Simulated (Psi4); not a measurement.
**C3H6O (propylene oxide): wB97M-V/def2-SVP**

Aim: the vertical singlet–triplet gap of C3H6O (propylene oxide) at wB97M-V/def2-SVP, from 2 runs. 

The results are computed with Psi4 1.11.

1 further run of the same task is left out (set aside as unsound or not needed).

**Experimental background.**

From NIST CCCBDB, for the gas: dipole moment 2.01 D.

The results are compared with them further down.

### 1 The structure to begin with

C3H6O has 10 atoms, charge 0, and is taken as a singlet. SMILES: `CC1CO1`. The coordinates come from a PBE0-D4/def2-TZVP relaxation.

Bond lengths: C1–C2 1.495 Å, C2–C3 1.459 Å, C2–O4 1.420 Å, C3–O4 1.418 Å, C1–H5 1.091 Å, C1–H6 1.093 Å, C1–H7 1.093 Å, C2–H8 1.090 Å, C3–H9 1.088 Å, C3–H10 1.087 Å. Some angles: C1–C2–C3 122.2°, C1–C2–O4 116.7°, C3–C2–O4 59.0°, C2–C3–O4 59.1°, C2–O4–C3 61.9°, C1–C2–H8 115.7°, C3–C2–H8 117.1°, O4–C2–H8 113.3°, C2–C1–H5 110.5°, C2–C1–H6 110.6°.

### 2 A single-point energy at wB97M-V/def2-SVP

Input file job.dat:

```
memory 1600 mb

molecule m {
  0 1
  C
  C 1 1.495183
  C 2 1.458886 1 122.20106
  O 3 1.418226 2 59.13745 1 103.93334
  H 1 1.091447 2 110.5205 4 43.24521
  H 1 1.093153 5 108.69779 2 -121.49635
  H 1 1.092782 5 108.30038 6 -117.09148
  H 2 1.089949 4 113.33883 3 108.58394
  H 3 1.088005 4 115.27681 2 110.06305
  H 3 1.087276 9 115.4942 4 -138.57538
  symmetry c1
  no_reorient
  no_com
}

set {
  reference rks
  puream true
  e_convergence 1e-09
  d_convergence 1e-08
  scf_type pk
  dft_radial_points 99
  dft_spherical_points 590
}

E = energy("wb97m-v/def2-SVP")
```

Launch:

```
psi4 -n 1 job.dat job.out
```

job.out:

```text
[...]
  Running in c1 symmetry.
[...]
  Nuclear repulsion =  125.391482930400130
[...]
  Multiplicity = 1
[...]
  Nalpha       = 16
  Nbeta        = 16
[...]
    Number of basis functions: 86
[...]
   @RKS iter   1:  -192.74182115972008   -2.65773e-01   5.65078e-03 DIIS/ADIIS
[...]
   @RKS iter  12:  -192.87002268087693   -4.83169e-13   2.36278e-09 DIIS
[...]
    Orbital Energies [Eh]
    ---------------------
    Doubly Occupied:
       1A    -19.343059     2A    -10.409030     3A    -10.402720
       4A    -10.355330     5A     -1.193327     6A     -0.860842
       7A     -0.768564     8A     -0.704966     9A     -0.619084
      10A     -0.574211    11A     -0.531968    12A     -0.506133
      13A     -0.476199    14A     -0.465271    15A     -0.398556
      16A     -0.369312
[...]
  @RKS Final Energy:  -192.87002268087693
   => Energetics <=
    Nuclear Repulsion Energy =            125.3914829304001302
    One-Electron Energy =                -508.7677194389600572
    Two-Electron Energy =                 209.3528279816076179
    DFT Exchange-Correlation Energy =     -18.9726447180110185
    Empirical Dispersion Energy =           0.0000000000000000
    VV10 Nonlocal Energy =                  0.1260305640864252
    Total Energy =                       -192.8700226808769287
[...]
 Multipole Moments:
 ------------------------------------------------------------------------------------
     Multipole            Electronic (a.u.)      Nuclear  (a.u.)        Total (a.u.)
 ------------------------------------------------------------------------------------
 L = 1.  Multiply by 2.5417464519 to convert [e a0] to [Debye]
 Dipole X            :          1.8158937           -2.5460985           -0.7302048
 Dipole Y            :         -0.0708088            0.0130041           -0.0578047
 Dipole Z            :          2.5272652           -2.7840482           -0.2567830
 Magnitude           :                                                    0.7761945
[...]
```

Run time: 3 min. Hardware: 1 thread of Intel Xeon Platinum 8488C (Sapphire Rapids), shared host; peak memory 1 GiB.

### 3 The triplet

Input file c3h6o.xyz:

```xyz
10
C3H6O
C      0.210800     0.403200    -1.162600
C      0.448800    -0.233800     0.169000
C     -0.546800    -0.202400     1.234900
O     -0.330600    -1.380700     0.475800
H     -0.858600     0.462700    -1.372600
H      0.629100     1.412900    -1.185300
H      0.685000    -0.176600    -1.958300
H      1.492600    -0.328400     0.468200
H     -1.496300     0.297800     1.056000
H     -0.234000    -0.254600     2.274900
```

Input file run.py:

```python
import numpy as np
from ase.calculators.psi4 import Psi4
from ase.io import read

atoms = read('c3h6o.xyz')
calc = Psi4(atoms=atoms, method='wb97m-v', basis='def2-SVP', memory='1600MB', num_threads=1, charge=0, multiplicity=3, label='calc', reference='uks')
calc.psi4.set_options({'puream': True, 'e_convergence': 1e-09, 'd_convergence': 1e-08, 'scf_type': 'pk', 'dft_radial_points': 99, 'dft_spherical_points': 590, 'maxiter': 200})
atoms.calc = calc

print(f'energy: {atoms.get_potential_energy():.6f} eV')
```

Launch:

```
python run.py
```

calc.dat:

```text
[...]
  Running in c1 symmetry.
[...]
  Nuclear repulsion =  125.391482088641467
[...]
  Multiplicity = 3
[...]
  Nalpha       = 17
  Nbeta        = 15
[...]
    Number of basis functions: 86
[...]
   @UKS iter   1:  -192.40993691910100    6.61115e-02   5.92057e-03 DIIS/ADIIS
[...]
   @UKS iter  32:  -192.56237672340399   -2.33911e-11   7.51358e-09 DIIS
[...]
   @S^2 Observed:                2.004390069E+00
[...]
    Orbital Energies [Eh]
    ---------------------
    Alpha Occupied:
       1A    -19.453863     2A    -10.394307     3A    -10.366059
       4A    -10.356477     5A     -1.276924     6A     -0.876127
       7A     -0.790814     8A     -0.727681     9A     -0.662207
      10A     -0.607780    11A     -0.568257    12A     -0.530581
      13A     -0.501508    14A     -0.470253    15A     -0.464141
      16A     -0.421981    17A     -0.062387
    Alpha Virtual:
      18A      0.139639    19A      0.162834    20A      0.176997
      21A      0.192403    22A      0.213440    23A      0.219571
      24A      0.234465    25A      0.323970    26A      0.401489
[...]
  @UKS Final Energy:  -192.56237672340399
   => Energetics <=
    Nuclear Repulsion Energy =            125.3914820886414674
    One-Electron Energy =                -507.9467995506338980
    Two-Electron Energy =                 208.8307966418801129
    DFT Exchange-Correlation Energy =     -18.9635978205064895
    Empirical Dispersion Energy =           0.0000000000000000
    VV10 Nonlocal Energy =                  0.1257419172148346
    Total Energy =                       -192.5623767234039860
[...]
 Multipole Moments:
 ------------------------------------------------------------------------------------
     Multipole            Electronic (a.u.)      Nuclear  (a.u.)        Total (a.u.)
 ------------------------------------------------------------------------------------
 L = 1.  Multiply by 2.5417464519 to convert [e a0] to [Debye]
 Dipole X            :         -0.1445687            0.5629012            0.4183325
 Dipole Y            :         -3.2766721            3.3609665            0.0842943
 Dipole Z            :          1.2003654           -1.6188762           -0.4185108
 Magnitude           :                                                    0.5977114
[...]
```

On the terminal:

```text
energy: -5239.889167 eV
```

Wall time 8.1 min (1 thread of Intel Xeon Platinum 8488C (Sapphire Rapids), shared host); peak memory 1 GiB.

### 4 Outcome

Level: wB97M-V/def2-SVP.

```
                                        quantity          value
                           singlet: total energy  -192.87002 Eh
                          singlet: dipole moment         1.97 D
                            singlet: HOMO energy      -10.05 eV
                            singlet: LUMO energy        3.84 eV
                          singlet: HOMO–LUMO gap       13.89 eV
                           triplet: total energy  -192.56238 Eh
                          triplet: dipole moment         1.52 D
     triplet: HOMO energy (highest over α and β)       -1.70 eV
                                   triplet: ⟨S²⟩          2.004
vertical energy of the triplet above the singlet       8.371 eV
```

In words: At this shape the triplet lies 8.37 eV (808 kJ/mol) above the singlet. At wB97M-V/def2-SVP: Experiment gives 2.01 D for the dipole moment (NIST CCCBDB), so the computed value is 0.04 D (1.8 %) too low.
